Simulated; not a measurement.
# Methanol (CH4O): one species, many methods

How much do the methods differ for methanol (CH4O)? The plan is to run it at one geometry with functionals of several rungs and with coupled cluster. The yardstick is the atomisation energy at the CCSD(T) limit.

Program: an electronic-structure code, Gaussian basis. Level of theory: functionals in def2-TZVPP, the program's frozen cores in correlated methods. These are calculated values, not measurements.

Levels to be run: LDA (SPW92), PBE-D4, revPBE-D4, BLYP-D4, r2SCAN-D4, B97M-V, PBE0-D4, B3LYP-D4, r2SCANh-D4, r2SCAN0-D4, HSE06-D4, BHLYP-D4, CAM-B3LYP-D4, LC-ωPBE, ωB97X-V, ωB97M-V, B2PLYP, PBE-QIDH; CCSD(T)/def2-SVP; CCSD(T)/def2-TZVPP; CCSD(T)/def2-QZVPP; extrapolation to the limit; RPA on PBE.

### Step 1. The geometry

An earlier PBE0-D4 in a triple-zeta def2 set relaxation fixed the geometry.

SMILES `CO`, 6 atoms, charge 0, spin multiplicity 1.

Atoms are counted from 1 here; the program's logs count them from 0.

Bond lengths: C1–O2 1.409 Å, C1–H3 1.090 Å, C1–H4 1.097 Å, C1–H5 1.097 Å, O2–H6 0.959 Å. Angles: O2–C1–H3 107.0°, O2–C1–H4 112.4°, O2–C1–H5 112.4°, H3–C1–H4 108.1°, H3–C1–H5 108.1°, H4–C1–H5 108.6°, C1–O2–H6 108.5°.

### Step 2. LDA

This LDA is Slater exchange with PW92 correlation.

Contents of in.yaml:

```yaml
crystal:
  periodic: [false, false, false]
  atoms:
    - {symbol: C, position_ang: [-0.088405, -0.207385, -0.275657]}
    - {symbol: O, position_ang: [-0.165048, 0.316454, 1.030096]}
    - {symbol: H, position_ang: [-0.864738, -0.968374, -0.360857]}
    - {symbol: H, position_ang: [0.878822, -0.683610, -0.479210]}
    - {symbol: H, position_ang: [-0.272722, 0.554405, -1.043432]}
    - {symbol: H, position_ang: [0.512080, 0.988520, 1.129060]}
basis:
  gaussian: {orbitals: def2-TZVPP}
hamiltonian: {xc: lda}
output: {orbitals: {seedname: orbitals}}
```

After this run come: PBE-D4 (GGA); revPBE-D4 (GGA); BLYP-D4 (GGA); r2SCAN-D4 (meta-GGA); B97M-V (meta-GGA); PBE0-D4 (hybrid); B3LYP-D4 (hybrid); r2SCANh-D4 (hybrid); r2SCAN0-D4 (hybrid); HSE06-D4 (hybrid); BHLYP-D4 (hybrid); CAM-B3LYP-D4 (range-separated); LC-ωPBE-D4 (range-separated); ωB97X-V (range-separated); ωB97M-V (range-separated); B2PLYP (double hybrid); PBE-QIDH (double hybrid); CCSD(T) in def2-SVP; CCSD(T) in def2-TZVPP; CCSD(T) in def2-QZVPP; RPA on PBE orbitals.

Before running them: what should the planned runs give, taken together? Wanted: atomisation energy, CCSD(T)/CBS; farthest beyond LDA; mean size of error, GGA; mean size of error, meta-GGA; mean size of error, hybrid; mean size of error, range-separated; mean size of error, double hybrid; gap, smallest and largest; T1 diagnostic.

As calculated:

| quantity | value |
| --- | --- |
| atomisation energy, CCSD(T)/CBS | 22.240 eV |
| functionals within 0.111 eV (0.5 %) | BLYP-D4, r2SCAN-D4, B97M-V, B3LYP-D4, HSE06-D4, CAM-B3LYP-D4, ωB97X-V, ωB97M-V |
| farthest beyond LDA | BHLYP-D4 (-0.751 eV) |
| mean size of error, GGA | 0.188 eV |
| mean size of error, meta-GGA | 0.085 eV |
| mean size of error, hybrid | 0.269 eV |
| mean size of error, range-separated | 0.071 eV |
| mean size of error, double hybrid | 0.253 eV |
| gap, smallest and largest | 6.25 eV (BLYP-D4), 13.96 eV (LC-ωPBE) |
| T1 diagnostic | 0.0088 |
| triples share of the correlation energy | 3.2 % |

**Reading.** LDA overbinds by 3.149 eV (14 %). PBE-D4 misses by +0.328 eV. Double hybrids carry the basis error of their MP2 part in triple zeta, and no dispersion term here, so their miss is partly the set-up's. The rungs range-separated, meta-GGA miss on average by less than the doubt on the reference (0.111 eV), so they tie. Misses under about 0.111 eV are within the doubt on the reference itself, which lacks core-valence correlation, relativity and higher excitations. Hartree-Fock recovers 72 % of the binding; the rest is correlation. CCSD(T) in def2-SVP is off by -1.189 eV, so the small basis spoils what the method gains. The gap grows from 6.2 to 14.0 eV across the functionals, mostly with the share of exact exchange. Against the measured enthalpy of formation, CCSD(T)/CBS is off by +0.021 eV and PBE-D4 by -0.307 eV. Left out at every level are anharmonicity, which would lower the calculated values a little, and the spin-orbit lowering of the C, O atoms, which would raise them a little; core-valence correlation, missing in the reference, would lower it.

**Sources of the measured values.**

Active Thermochemical Tables 1.112 reports, for the gas of CH4O at 298.15 K: enthalpy of formation -200.7 ± 0.18 kJ/mol.

Cost: 22 of the runs behind this (inputs of 6 atoms) took 0.55 to 87 s of wall time each (median 1.9 s), on 2 threads (processor not recorded). For example: CCSD(T)/def2-SVP single point, 0.55 s; PBE0-D4/def2-TZVPP single point, 1.2 s; PBE-D4/def2-TZVPP single point, 1.4 s; r2SCAN0-D4/def2-TZVPP single point, 2.4 s; wB97M-V/def2-TZVPP single point, 5 s; CCSD(T)/def2-QZVPP single point, 87 s. This isn't a like-for-like benchmark. The program was a development build.
